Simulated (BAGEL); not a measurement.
**CH2F2 (SMILES FCF): PBE0/6-31G(d) (density fitting with svp-jkfit, spherical functions)**

Aim: the energy difference between two shapes of CH2F2 at PBE0/6-31G* (density fitting with svp-jkfit, spherical functions), from 2 runs. 

The calculation is run with BAGEL 1.2.2.

4 further runs of the same task are left out: 2 that didn't finish, 2 set aside as unsound or not needed.

**The experiment to reproduce.**

NIST CCCBDB quotes, for the gas: dipole moment 1.97 D.

The runs below are set against these values where they give the same quantity.

## 1. Starting point

CH2F2: 5 atoms, total charge 0, spin state singlet. As SMILES, `FCF`. Geometry: relaxed at PBE0-D4/def2-TZVP.

Bond lengths: F1–C2 1.351 Å, C2–F3 1.351 Å, C2–H4 1.093 Å, C2–H5 1.094 Å. Angles: F1–C2–F3 108.6°, F1–C2–H4 108.8°, F1–C2–H5 108.8°, F3–C2–H4 108.8°, F3–C2–H5 108.8°, H4–C2–H5 113.0°.

## 2. Energy and gradient at PBE0/6-31G(d) (density fitting with svp-jkfit, spherical functions)

The input, calc.json:

```json
{ "bagel" : [

{
  "title" : "molecule",
  "basis" : "6-31gs.json",
  "df_basis" : "svp-jkfit",
  "angstrom" : true,
  "geometry" : [
    { "atom" : "F", "xyz" : [      -1.073300,       0.191200,       0.698300 ] },
    { "atom" : "C", "xyz" : [       0.010100,      -0.016900,      -0.082300 ] },
    { "atom" : "F", "xyz" : [       1.090500,      -0.179200,       0.713200 ] },
    { "atom" : "H", "xyz" : [      -0.142700,      -0.932900,      -0.659500 ] },
    { "atom" : "H", "xyz" : [       0.165300,       0.864200,      -0.711100 ] }
  ]
},

{
  "title" : "force",
  "method" : [
    { "title" : "ks", "xc_func" : "pbe0" }
  ]
}

]}
```

The basis set 6-31G* is read from a file made from the Basis Set Exchange's data (not shown).

Started as:

```sh
$ BAGEL_NUM_THREADS=1 BAGEL calc.json > calc.out
```

Standard output:

```text
* using 1 threads per process

  ===============================================================
  ===============================================================

  *** Geometry ***

  { "atom" : "F", "xyz" : [     -2.028243,      0.361316,      1.319596 ] },
  { "atom" : "C", "xyz" : [      0.019086,     -0.031936,     -0.155524 ] },
  { "atom" : "F", "xyz" : [      2.060746,     -0.338639,      1.347753 ] },
  { "atom" : "H", "xyz" : [     -0.269664,     -1.762926,     -1.246274 ] },
  { "atom" : "H", "xyz" : [      0.312372,      1.633101,     -1.343784 ] },

  Number of auxiliary basis functions:      265

  Since a DF basis is specified, we compute 2- and 3-index integrals:
    o Being stored without compression. Storage requirement is 0.004 GB

  Number of basis functions:       46
  Number of electrons      :       26

    * METHOD: MOLECULE                             0.06

  The gradients will be computed analytically.

  *** Kohn-Sham DFT ***

    * Removing 7492 points whose weight is below 1.00e-10
    * Grid points: 67038

  === Nuclear Repulsion ===
    77.4682105308

       - DIIS with orbital gradients will be used.

  === KS iteration (pbe0 / 6-31gs.json) ===
      0       -220.51059439          0.18004723           0.10
      1       -207.21262317          0.27041215           0.08
      2       -221.38256355          0.20159953           0.07
      3       -238.32668823          0.04976501           0.07
      4       -238.63602968          0.02668694           0.07
      5       -238.73446642          0.00280687           0.07
      6       -238.73543577          0.00059613           0.07
      7       -238.73548038          0.00017613           0.07
      8       -238.73548370          0.00005421           0.07
      9       -238.73548417          0.00001288           0.07
     10       -238.73548418          0.00000901           0.07
     11       -238.73548419          0.00000029           0.07
     12       -238.73548419          0.00000003           0.07
     13       -238.73548419          0.00000001           0.07
     14       -238.73548419          0.00000001           0.07
     15       -238.73548419          0.00000000           0.07
    * SCF iteration converged.

    * Permanent dipole moment:
           (   -0.001272,     0.019784,     0.679722) a.u.

  * Nuclear energy gradient

    o Atom   0
        x          0.0016787570
        y         -0.0002680347
        z          0.0004531657
    o Atom   1
        x         -0.0000155202
        y         -0.0001949281
        z         -0.0043137097
    o Atom   2
        x         -0.0016767737
        y          0.0003065273
        z          0.0004291232
    o Atom   3
        x          0.0000492677
        y          0.0003359348
        z          0.0017274753
    o Atom   4
        x         -0.0000359638
        y         -0.0001741116
        z          0.0017071531
  * Gradient computed with                              1.19

    * METHOD: FORCE                                2.56

  ===============================================================
```

Wall time 2.8 s (1 thread of Arm Neoverse V1, shared host); peak memory 0.38 GiB.

## 3. The distorted shape

The input, calc.json:

```json
{ "bagel" : [

{
  "title" : "molecule",
  "basis" : "6-31gs.json",
  "df_basis" : "svp-jkfit",
  "angstrom" : true,
  "geometry" : [
    { "atom" : "F", "xyz" : [   -1.045088,    0.188893,    0.723781 ] },
    { "atom" : "C", "xyz" : [   -0.064036,   -0.046008,   -0.079460 ] },
    { "atom" : "F", "xyz" : [    1.088165,   -0.136062,    0.675155 ] },
    { "atom" : "H", "xyz" : [   -0.119416,   -0.918960,   -0.701968 ] },
    { "atom" : "H", "xyz" : [    0.166219,    0.876228,   -0.653684 ] }
  ]
},
{
  "title" : "force",
  "method" : [
    {
      "title" : "ks",
      "xc_func" : "pbe0"
    }
  ]
}

]}
```

The basis set 6-31G* is read from a file made from the Basis Set Exchange's data (not shown).

Started as:

```sh
$ BAGEL_NUM_THREADS=1 BAGEL calc.json > calc.out
```

Standard output:

```text
* using 1 threads per process

  ===============================================================
  ===============================================================

  *** Geometry ***

  { "atom" : "F", "xyz" : [     -1.974930,      0.356956,      1.367748 ] },
  { "atom" : "C", "xyz" : [     -0.121011,     -0.086943,     -0.150158 ] },
  { "atom" : "F", "xyz" : [      2.056334,     -0.257120,      1.275858 ] },
  { "atom" : "H", "xyz" : [     -0.225664,     -1.736583,     -1.326527 ] },
  { "atom" : "H", "xyz" : [      0.314108,      1.655831,     -1.235284 ] },

  Number of auxiliary basis functions:      265

  Since a DF basis is specified, we compute 2- and 3-index integrals:
    o Being stored without compression. Storage requirement is 0.004 GB

  Number of basis functions:       46
  Number of electrons      :       26

    * METHOD: MOLECULE                             0.06

  The gradients will be computed analytically.

  *** Kohn-Sham DFT ***

    * Removing 7536 points whose weight is below 1.00e-10
    * Grid points: 66994

  === Nuclear Repulsion ===
    78.4948859184

       - DIIS with orbital gradients will be used.

  === KS iteration (pbe0 / 6-31gs.json) ===
      0       -220.33915176          0.18175712           0.11
      1       -207.49608749          0.27011583           0.08
      2       -221.51359415          0.20308195           0.07
      3       -238.33815902          0.04807695           0.07
      4       -238.62914750          0.02677318           0.07
      5       -238.72611571          0.00229975           0.07
      6       -238.72679426          0.00051600           0.07
      7       -238.72681493          0.00034762           0.07
      8       -238.72683198          0.00007043           0.07
      9       -238.72683275          0.00001350           0.08
     10       -238.72683278          0.00000404           0.07
     11       -238.72683278          0.00000050           0.08
     12       -238.72683278          0.00000017           0.07
     13       -238.72683278          0.00000007           0.07
     14       -238.72683278          0.00000004           0.07
     15       -238.72683278          0.00000001           0.07
    * SCF iteration converged.

    * Permanent dipole moment:
           (    0.192890,     0.073142,     0.646215) a.u.

  * Nuclear energy gradient

    o Atom   0
        x          0.0457089293
        y          0.0048757757
        z         -0.0240686655
    o Atom   1
        x         -0.0746887745
        y         -0.0433979335
        z          0.0149592952
    o Atom   2
        x          0.0026095601
        y          0.0139657295
        z         -0.0020981622
    o Atom   3
        x          0.0123640313
        y          0.0151764823
        z          0.0029241054
    o Atom   4
        x          0.0140056688
        y          0.0093823404
        z          0.0082811132
  * Gradient computed with                              1.19

    * METHOD: FORCE                                2.60

  ===============================================================
```

It took 2.8 s on 1 thread of Arm Neoverse V1, shared host; peak memory 0.38 GiB.

## 4. Summary of results

Level: PBE0/6-31G* (density fitting with svp-jkfit, spherical functions).

| quantity | value |
| --- | --- |
| first shape: total energy | -238.73548 Eh |
| first shape: dipole moment | 1.73 D |
| first shape: largest force on an atom | 0.222 eV/Å |
| distorted shape: total energy | -238.72683 Eh |
| distorted shape: dipole moment | 1.72 D |
| distorted shape: largest force on an atom | 4.508 eV/Å |
| energy change with the atoms displaced | 0.235 eV |

With the atoms displaced the energy rises by 0.24 eV (5.4 kcal/mol). The first shape isn't relaxed at this level, so the change isn't measured from a minimum. The measured dipole moment is 1.97 D (NIST CCCBDB); the computed value is 0.24 D (12 %) too low.
